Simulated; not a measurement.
**BCl₂ (quartet): one geometry, many settings at a displaced geometry (v1)**

What do other methods and options give for BCl₂ (quartet) at this geometry, and how long do they take?

The runs use an electronic-structure code, Gaussian basis; the settings change from run to run.

20 further runs of the same task are left out: 9 that didn't finish, 11 set aside as unsound or not needed. Runs told in other sessions of the task aren't counted.

## Step 1: What is computed

The geometry is a PBE0/def2-TZVP stationary point (not a proven minimum) with its atoms shifted at random (size 0.040 Å).

3 atoms, charge 0, spin multiplicity 4.

Atoms are counted from 1 here; the program's logs count them from 0.

Bond lengths: B1–Cl2 1.834 Å, B1–Cl3 1.832 Å. Angles: Cl2–B1–Cl3 88.2°.

## Step 2: NEVPT4(SD)(11,7)/STO-3G

The input, in.yaml:

```yaml
crystal:
  periodic: [false, false, false]
  atoms:
    - {symbol: B, position_ang: [-0.020086, -1.141779, 0.028165]}
    - {symbol: Cl, position_ang: [-0.020919, 0.144431, -1.278527]}
    - {symbol: Cl, position_ang: [0.027045, 0.203741, 1.269938]}
basis:
  gaussian: {orbitals: STO-3G}
magnetization: {spin_polarized: false, initial_magnetization: 3}
correlation: {method: fic_nevpt4_sd, electrons: outside_noble_gas, active_space: {window: {electrons: 11, orbitals: 7}, states: [{multiplicity: 4, weights: [1, 1, 1]}], root: 2}}
```

Started as:

```bash
$ dft run in.yaml --threads 1 --pin off --events-out ev --progress --plain --max-ram 2393MiB
```

Log, cut to the lines that bear on the results:

```text
Functional definition: HF
  name "HF"
  cite "Fock, Z. Phys. 61, 126 (1930) doi:10.1007/BF01340294"
  parent pbe
[...]
394 factors; integrals over basis functions are off by at most 3.4e-8 eV
[...]
mean field -25397.51237077 eV, -933.3413645736 hartree, gradient 1.6e-6 eV, S^2 3.750000; 2 other end points of the search recorded, 0 dependent functions left out
reference -25397.51237077 eV, -933.3413645736 hartree; 21, 18 occupied and 2, 5 virtual orbitals, 394 factors
state -25397.47059642 eV, -933.3398293946 hartree
state -25395.92899504 eV, -933.2831765886 hartree
state -25394.58964045 eV, -933.2339562153 hartree
state -25397.47059642 eV, -933.3398293946 hartree; corrected -25398.48043160 eV, -933.3769401530 hartree
state -25395.92899504 eV, -933.2831765886 hartree; corrected -25396.85521108 eV, -933.3172144003 hartree
state -25394.58964045 eV, -933.2339562153 hartree; corrected -25395.50159740 eV, -933.2674700154 hartree
state -25397.56652275 eV, -933.3433546220 hartree
state -25395.90254064 eV, -933.2822044073 hartree
state -25394.50355191 eV, -933.2307925198 hartree
state -25397.56652275 eV, -933.3433546220 hartree; corrected -25398.54340975 eV, -933.3792545573 hartree
state -25395.90254064 eV, -933.2822044073 hartree; corrected -25396.98780822 eV, -933.3220872556 hartree
state -25394.50355191 eV, -933.2307925198 hartree; corrected -25395.66361098 eV, -933.2734239043 hartree
state -25397.56652275 eV, -933.3433546220 hartree; corrected -25398.54340975 eV, -933.3792545573 hartree
state -25395.90254064 eV, -933.2822044073 hartree; corrected -25396.98780822 eV, -933.3220872556 hartree
state -25394.50355191 eV, -933.2307925198 hartree; corrected -25395.66361098 eV, -933.2734239043 hartree
WARN: the results are in doubt because another end's mean lies 0.006 eV lower, and its corrected mean 0.119 eV higher
Total energy: -25395.66361098 eV, -933.2734239043 hartree
In doubt: another end's mean lies 0.006 eV lower, and its corrected mean 0.119 eV higher
```

Run time: 2.5 s. Hardware: 1 thread of Arm Neoverse V2, shared host.

From the report: 19 determinants; active occupations (of the averaged states) 2.00, 2.00, 1.67, 1.67, 1.67, 1.00, 1.00. The program marks this result as in doubt; its last lines say why.

## Step 3: HF (UHF)/cc-pVDZ

The input, in.yaml:

```yaml
crystal:
  periodic: [false, false, false]
  atoms:
    - {symbol: B, position_ang: [-0.020086, -1.141779, 0.028165]}
    - {symbol: Cl, position_ang: [-0.020919, 0.144431, -1.278527]}
    - {symbol: Cl, position_ang: [0.027045, 0.203741, 1.269938]}
basis:
  gaussian: {orbitals: cc-pVDZ}
magnetization: {spin_polarized: true, initial_magnetization: 3}
hamiltonian: {xc: hf}
scf: {lower_state_search: light}
output: {orbitals: {seedname: orbitals}}
```

Same command.

Log:

```text
Functional definition: HF
  name "HF"
  cite "Fock, Z. Phys. 61, 126 (1930) doi:10.1007/BF01340294"
  parent pbe
  exchange = exact_x
  correlation = 0
523 factors; integrals over basis functions are off by at most 1.0e-3 eV
mean field evaluation 1: about -25672.8995 eV, gradient 1.0e1 eV
mean field evaluation 2: about -25673.0214 eV, gradient 1.0e1 eV
mean field evaluation 4: about -25674.7244 eV, gradient 2.1e0 eV
mean field evaluation 8: about -25674.8306 eV, gradient 1.6e-1 eV
mean field evaluation 16: about -25664.2785 eV, gradient 3.2e1 eV
mean field evaluation 32: about -25664.3582 eV, gradient 3.2e1 eV
mean field evaluation 64: about -25670.5445 eV, gradient 1.7e1 eV
mean field -25674.83111707 eV, -943.5326405268 hartree, gradient 3.0e-5 eV, S^2 3.770168; 0 other end points of the search recorded, 0 dependent functions left out
reference -25674.83111707 eV, -943.5326405268 hartree; 21, 18 occupied and 29, 32 virtual orbitals, 523 factors
Total energy: -25674.83111707 eV, -943.5326405268 hartree
```

It took 0.78 s on 1 thread of Arm Neoverse V2, shared host.

From the report: ⟨S²⟩ of the determinant 3.770 (pure quartet: 3.75).

## Step 4: CCSD(T) on ROHF/6-31G

The input, in.yaml:

```yaml
crystal:
  periodic: [false, false, false]
  atoms:
    - {symbol: B, position_ang: [-0.020086, -1.141779, 0.028165]}
    - {symbol: Cl, position_ang: [-0.020919, 0.144431, -1.278527]}
    - {symbol: Cl, position_ang: [0.027045, 0.203741, 1.269938]}
basis:
  gaussian: {orbitals: 6-31G}
magnetization: {spin_polarized: false, initial_magnetization: 3}
correlation: {method: ccsd_t, electrons: outside_noble_gas}
scf: {lower_state_search: full}
output: {forces: true}
```

Launched as before.

Log, cut to the lines that bear on the results:

```text
Functional definition: HF
  name "HF"
  cite "Fock, Z. Phys. 61, 126 (1930) doi:10.1007/BF01340294"
  parent pbe
[...]
408 factors; integrals over basis functions are off by at most 1.4e-4 eV
[...]
mean field -25671.72835813 eV, -943.4186162387 hartree, gradient 3.5e-6 eV, S^2 3.750000; 13 other end points of the search recorded, 0 dependent functions left out
determinant -25671.72835813 eV, -943.4186162387 hartree, with singles and doubles -25675.33162319 eV, -943.5510337876 hartree
determinant -25670.37171396 eV, -943.3687604852 hartree, with singles and doubles -25674.06304987 eV, -943.5044145777 hartree
determinant -25668.94630027 eV, -943.3163774982 hartree, with singles and doubles -25672.48041995 eV, -943.4462540008 hartree
determinant -25668.76112694 eV, -943.3095725038 hartree, with singles and doubles -25672.56315080 eV, -943.4492943037 hartree
determinant -25668.31089959 eV, -943.2930269538 hartree, with singles and doubles -25672.21331231 eV, -943.4364379762 hartree
11 core orbitals not correlated: weight in the atoms' cores, before any rotation towards them, 1.000 or more for the frozen orbitals, at most 0.000 for the correlated occupied ones
reference -25671.72835813 eV, -943.4186162387 hartree; 10, 7 occupied and 14, 17 virtual orbitals, 408 factors
second order -3.04418550 eV of doubles, -0.08755531 eV of singles
cycle   1  -3.39211772 eV  change   -3.9e-1 eV  update   6.0e-2
[...]
cycle  15  -3.60324624 eV  change   -1.0e-7 eV  update   1.9e-7
perturbative correction -0.09133633 eV, -0.0033565482 hartree
WARN: these amplitudes may be one of several solutions (largest doubles amplitude 0.08, level shift 1.22 eV)
[...]
Total energy: -25675.42294070 eV, -943.5543896440 hartree
Atom 0 at    -0.020086    -1.141779     0.028165 Å, force    -0.052506    -2.963690     0.053113 eV/Å
Atom 1 at    -0.020919     0.144431    -1.278527 Å, force    -0.027280     1.405554    -2.861034 eV/Å
Atom 2 at     0.027045     0.203741     1.269938 Å, force     0.079786     1.558135     2.807920 eV/Å
Dipole moment:     0.002158     0.123179    -0.003522 e Å
```

Run time: 3 s. Hardware: 1 thread of Arm Neoverse V2, shared host.

From the report: correlation -3.6946 eV; T1 0.016; largest double amplitude 0.08. The report flags that the cluster equations may have other roots.

## Step 5: CCSD(T) on ROHF/6-31++G**

in.yaml: that of step 4 with these lines changed.

```diff
@@ -7,6 +7,4 @@
 basis:
-  gaussian: {orbitals: 6-31G}
+  gaussian: {orbitals: "6-31++G**", fitting: {mean_field: def2-universal-jkfit}}
 magnetization: {spin_polarized: false, initial_magnetization: 3}
 correlation: {method: ccsd_t, electrons: outside_noble_gas}
-scf: {lower_state_search: full}
-output: {forces: true}
```

Launched as before.

Log, cut to the lines that bear on the results:

```text
Functional definition: HF
  name "HF"
  cite "Fock, Z. Phys. 61, 126 (1930) doi:10.1007/BF01340294"
  parent pbe
[...]
331 factors; integrals over basis functions are off by at most 7.7e-2 eV
[...]
mean field -25673.32410527 eV, -943.4772588646 hartree, gradient 2.5e-6 eV, S^2 3.750000; 7 other end points of the search recorded, 0 dependent functions left out
determinant -25673.32410527 eV, -943.4772588646 hartree, with singles and doubles -25682.75698702 eV, -943.8239108751 hartree
determinant -25671.93251106 eV, -943.4261187205 hartree, with singles and doubles -25681.51504980 eV, -943.7782705240 hartree
determinant -25670.34924024 eV, -943.3679345910 hartree, with singles and doubles -25679.83131890 eV, -943.7163945547 hartree
determinant -25670.34742912 eV, -943.3678680336 hartree, with singles and doubles -25680.01346761 eV, -943.7230883964 hartree
11 core orbitals not correlated: weight in the atoms' cores, before any rotation towards them, 1.000 or more for the frozen orbitals, at most 0.000 for the correlated occupied ones
reference -25673.32410527 eV, -943.4772588646 hartree; 10, 7 occupied and 44, 47 virtual orbitals, 331 factors
second order -8.51078742 eV of doubles, -0.13893839 eV of singles
cycle   1  -9.16410174 eV  change   -6.1e-1 eV  update   6.4e-2
[...]
cycle  11  -9.43325040 eV  change    4.2e-6 eV  update   1.1e-5
perturbative correction -0.30054778 eV, -0.0110449271 hartree
WARN: these amplitudes may be one of several solutions (largest doubles amplitude 0.04, level shift 0.39 eV)
Total energy: -25683.05790345 eV, -943.8349693499 hartree
```

It took 6.5 s on 1 thread of Arm Neoverse V2, shared host.

From the report: correlation -9.7338 eV; T1 0.017; largest double amplitude 0.04. The report flags that the cluster equations may have other roots.

## Step 6: BCCD(T) on ROHF/cc-pVDZ

The input, in.yaml:

```yaml
crystal:
  periodic: [false, false, false]
  atoms:
    - {symbol: B, position_ang: [-0.020086, -1.141779, 0.028165]}
    - {symbol: Cl, position_ang: [-0.020919, 0.144431, -1.278527]}
    - {symbol: Cl, position_ang: [0.027045, 0.203741, 1.269938]}
basis:
  gaussian: {orbitals: cc-pVDZ}
magnetization: {spin_polarized: false, initial_magnetization: 3}
correlation: {method: bccd_t, electrons: outside_noble_gas}
scf: {lower_state_search: off}
output: {forces: true}
```

Same command.

Log, cut to the lines that bear on the results:

```text
Functional definition: HF
  name "HF"
  cite "Fock, Z. Phys. 61, 126 (1930) doi:10.1007/BF01340294"
  parent pbe
[...]
523 factors; integrals over basis functions are off by at most 1.0e-3 eV
[...]
mean field -25674.60128420 eV, -943.5241943246 hartree, gradient 3.3e-6 eV, S^2 3.750000; 0 other end points of the search recorded, 0 dependent functions left out
11 core orbitals not correlated: weight in the atoms' cores, before any rotation towards them, 1.000 or more for the frozen orbitals, at most 0.000 for the correlated occupied ones
reference -25674.60128420 eV, -943.5241943246 hartree; 10, 7 occupied and 29, 32 virtual orbitals, 523 factors
second order -8.73532058 eV of doubles, -0.14618519 eV of singles
cycle   1  -9.38872593 eV  change   -6.0e-1 eV  update   6.3e-2
[...]
cycle  16  -9.61541934 eV  change   -1.3e-7 eV  update   1.1e-7
perturbative correction -0.27964714 eV, -0.0102768428 hartree
WARN: these amplitudes may be one of several solutions (largest doubles amplitude 0.06, level shift 0.36 eV)
[...]
Total energy: -25684.49635068 eV, -943.8878313107 hartree
Atom 0 at    -0.020086    -1.141779     0.028165 Å, force    -0.018770    -1.047330     0.007080 eV/Å
Atom 1 at    -0.020919     0.144431    -1.278527 Å, force    -0.010389     0.489745    -1.044916 eV/Å
Atom 2 at     0.027045     0.203741     1.269938 Å, force     0.029159     0.557585     1.037836 eV/Å
Dipole moment:     0.004855     0.275722    -0.006543 e Å
Checks for a lower state left out: starts, cluster_reference, orbital_swaps, neighbouring_geometries, increment
```

It took 6.5 s on 1 thread of Arm Neoverse V2, shared host.

From the report: correlation -9.8951 eV; largest double amplitude 0.06. The report flags that the cluster equations may have other roots.

## Step 7: CASSCF(3,10)/cc-pVDZ

in.yaml: that of step 6 with these lines changed.

```diff
@@ -9,4 +9,3 @@
 magnetization: {spin_polarized: false, initial_magnetization: 3}
-correlation: {method: bccd_t, electrons: outside_noble_gas}
+correlation: {active_space: {window: {electrons: 3, orbitals: 10}}}
 scf: {lower_state_search: off}
-output: {forces: true}
```

Launched as before.

Log:

```text
Functional definition: HF
  name "HF"
  cite "Fock, Z. Phys. 61, 126 (1930) doi:10.1007/BF01340294"
  parent pbe
  exchange = exact_x
  correlation = 0
these checks for a lower state are left out or cut short: stability, starts, cluster_reference, orbital_swaps, neighbouring_geometries, increment
523 factors; integrals over basis functions are off by at most 1.0e-3 eV
mean field evaluation 1: about -25672.9659 eV, gradient 1.1e1 eV
mean field evaluation 2: about -25673.0820 eV, gradient 1.1e1 eV
mean field evaluation 4: about -25674.5649 eV, gradient 1.5e0 eV
mean field evaluation 8: about -25674.6013 eV, gradient 2.6e-4 eV
mean field -25674.60128420 eV, -943.5241943246 hartree, gradient 3.3e-6 eV, S^2 3.750000; 0 other end points of the search recorded, 0 dependent functions left out
reference -25674.60128420 eV, -943.5241943246 hartree; 21, 18 occupied and 29, 32 virtual orbitals, 523 factors
state -25674.75547333 eV, -943.5298606704 hartree
Total energy: -25674.75547333 eV, -943.5298606704 hartree
Checks for a lower state left out: stability, starts, cluster_reference, orbital_swaps, neighbouring_geometries, increment
```

Wall time 2.2 s (1 thread of Arm Neoverse V2, shared host).

From the report: 120 determinants; active occupations 1.00, 1.00, 1.00, 0.00, 0.00, 0.00, 0.00, 0.00, 0.00, 0.00.

## Step 8: HF (ROHF)/cc-pVDZ

in.yaml: that of step 7 with these lines changed.

```diff
@@ -9,3 +9,4 @@
 magnetization: {spin_polarized: false, initial_magnetization: 3}
-correlation: {active_space: {window: {electrons: 3, orbitals: 10}}}
-scf: {lower_state_search: off}
+hamiltonian: {xc: hf}
+accuracy: high
+output: {orbitals: {seedname: orbitals}}
```

The command is unchanged.

Log:

```text
Functional definition: HF
  name "HF"
  cite "Fock, Z. Phys. 61, 126 (1930) doi:10.1007/BF01340294"
  parent pbe
  exchange = exact_x
  correlation = 0
1089 factors; integrals over basis functions are off by at most 3.0e-9 eV
mean field evaluation 1: about -25672.9995 eV, gradient 1.1e1 eV
mean field evaluation 2: about -25673.0827 eV, gradient 1.1e1 eV
mean field evaluation 4: about -25674.5681 eV, gradient 1.5e0 eV
mean field evaluation 8: about -25674.6014 eV, gradient 1.6e-4 eV
mean field evaluation 16: about -25616.9184 eV, gradient 2.4e2 eV
mean field evaluation 32: about -25669.8822 eV, gradient 2.2e1 eV
mean field evaluation 64: about -25671.0813 eV, gradient 5.9e-1 eV
mean field -25674.60143807 eV, -943.5241999793 hartree, gradient 3.5e-8 eV, S^2 3.750000; 0 other end points of the search recorded, 0 dependent functions left out
reference -25674.60143807 eV, -943.5241999793 hartree; 21, 18 occupied and 29, 32 virtual orbitals, 1089 factors
Total energy: -25674.60143807 eV, -943.5241999793 hartree
```

It took 1.3 s on 1 thread of Arm Neoverse V2, shared host.

## Step 9: CISDTQ/STO-3G

in.yaml: that of step 8 with these lines changed.

```diff
@@ -7,6 +7,4 @@
 basis:
-  gaussian: {orbitals: cc-pVDZ}
+  gaussian: {orbitals: STO-3G}
 magnetization: {spin_polarized: false, initial_magnetization: 3}
-hamiltonian: {xc: hf}
-accuracy: high
-output: {orbitals: {seedname: orbitals}}
+correlation: {active_space: {ras: {orbitals: [7, 3, 2], electrons: 17, max_holes: 4, max_particles: 4}, fixed_orbitals: true}}
```

The command is unchanged.

Log:

```text
Functional definition: HF
  name "HF"
  cite "Fock, Z. Phys. 61, 126 (1930) doi:10.1007/BF01340294"
  parent pbe
  exchange = exact_x
  correlation = 0
259 factors; integrals over basis functions are off by at most 2.1e-5 eV
mean field evaluation 1: about -25396.4176 eV, gradient 8.4e0 eV
mean field evaluation 2: about -25396.4966 eV, gradient 8.4e0 eV
mean field evaluation 4: about -25397.5115 eV, gradient 3.2e-1 eV
mean field evaluation 8: about -25397.5122 eV, gradient 9.6e-7 eV
mean field -25397.51222722 eV, -933.3413592983 hartree, gradient 9.2e-6 eV, S^2 3.750000; 0 other end points of the search recorded, 0 dependent functions left out
reference -25397.51222722 eV, -933.3413592983 hartree; 21, 18 occupied and 2, 5 virtual orbitals, 259 factors
state -25398.60252241 eV, -933.3814269075 hartree
Total energy: -25398.60252241 eV, -933.3814269075 hartree
```

Wall time 0.33 s (1 thread of Arm Neoverse V2, shared host).

From the report: 17,010 determinants.

## Step 10: CCSD(T) on UHF/def2-mTZVP

The input, in.yaml:

```yaml
crystal:
  periodic: [false, false, false]
  atoms:
    - {symbol: B, position_ang: [-0.020086, -1.141779, 0.028165]}
    - {symbol: Cl, position_ang: [-0.020919, 0.144431, -1.278527]}
    - {symbol: Cl, position_ang: [0.027045, 0.203741, 1.269938]}
basis:
  gaussian: {orbitals: def2-mTZVP}
magnetization: {spin_polarized: true, initial_magnetization: 3}
correlation: {method: ccsd_t, electrons: valence}
output: {forces: true}
```

Launched as before.

Log, cut to the lines that bear on the results:

```text
Functional definition: HF
  name "HF"
  cite "Fock, Z. Phys. 61, 126 (1930) doi:10.1007/BF01340294"
  parent pbe
[...]
546 factors; integrals over basis functions are off by at most 1.4e-3 eV
[...]
mean field -25675.06644830 eV, -943.5412887898 hartree, gradient 5.7e-6 eV, S^2 3.770514; 7 other end points of the search recorded, 0 dependent functions left out
determinant -25675.06644830 eV, -943.5412887898 hartree, with singles and doubles -25684.67011296 eV, -943.8942169565 hartree
determinant -25673.66577846 eV, -943.4898151228 hartree, with singles and doubles -25683.39905619 eV, -943.8475064819 hartree
determinant -25672.02451680 eV, -943.4294998693 hartree, with singles and doubles -25681.71083694 eV, -943.7854655687 hartree
determinant -25671.98831167 eV, -943.4281693552 hartree, with singles and doubles -25681.88485409 eV, -943.7918605809 hartree
11 core orbitals not correlated: weight in the atoms' cores, before any rotation towards them, 1.000 or more for the frozen orbitals, at most 0.000 for the correlated occupied ones
reference -25675.06644830 eV, -943.5412887898 hartree; 10, 7 occupied and 42, 45 virtual orbitals, 546 factors
second order -8.83434357 eV of doubles, -0.00000000 eV of singles
cycle   1  -9.60378060 eV  change   -1.2e-4 eV  update   6.9e-4
[...]
cycle  10  -9.60395735 eV  change   -1.8e-7 eV  update   2.9e-7
perturbative correction -0.28933466 eV, -0.0106328528 hartree
[...]
Total energy: -25684.95974031 eV, -943.9048605653 hartree
Atom 0 at    -0.020086    -1.141779     0.028165 Å, force    -0.012996    -0.720782     0.000598 eV/Å
Atom 1 at    -0.020919     0.144431    -1.278527 Å, force    -0.006986     0.335043    -0.708251 eV/Å
Atom 2 at     0.027045     0.203741     1.269938 Å, force     0.019982     0.385739     0.707653 eV/Å
Dipole moment:     0.004216     0.239340    -0.005587 e Å
```

It took 16 s on 1 thread of Arm Neoverse V2, shared host; peak memory 0.27 GiB.

From the report: ⟨S²⟩ of the determinant 3.771 (pure quartet: 3.75); correlation -9.8933 eV; T1 0.013; largest double amplitude 0.05.

## Step 11: All runs side by side

Where basis and cores are those of an earlier UCCSDT(Q)/cc-pVDZ run (-25684.5493 eV), and the records show the same count of frozen orbitals and kind of state, the miss against it is given; a blank cell means that this couldn't be shown. † marks a result that the program doubts.

```csv
level,correlated,functions,energy (eV),from UCCSDT(Q) (meV),time
"NEVPT4(SD)(11,7)/STO-3G (excited root 2 of an average) †",outside noble gas,23,-25395.6636,,2.5 s
HF (UHF)/cc-pVDZ,,50,-25674.8311,9718.2,0.78 s
CCSD(T) on ROHF/6-31G †,outside noble gas,35,-25675.4229,,3 s
CCSD(T) on ROHF/6-31++G** †,outside noble gas,65,-25683.0579,,6.5 s
BCCD(T) on ROHF/cc-pVDZ †,outside noble gas,50,-25684.4964,53.0,6.5 s
"CASSCF(3,10)/cc-pVDZ",,50,-25674.7555,9793.9,2.2 s
HF (ROHF)/cc-pVDZ,,50,-25674.6014,9947.9,1.3 s
CISDTQ/STO-3G,outside noble gas,23,-25398.6025,,0.33 s
CCSD(T) on UHF/def2-mTZVP,valence,63,-25684.9597,,16 s
```

## Step 12: Results

| quantity | value |
| --- | --- |
| runs | 9 |
| quickest | CISDTQ/STO-3G, 0.33 s |
| slowest | CCSD(T) on UHF/def2-mTZVP, 16 s |

What this shows: Total energies in different bases, with other cores or another treatment of relativity can't be set against each other. CCSD(T) on UHF/def2-mTZVP took 47 times as long as CISDTQ/STO-3G; the jobs differ in more than the method. Hartree-Fock, CASSCF and CASCI lack dynamic correlation by design.
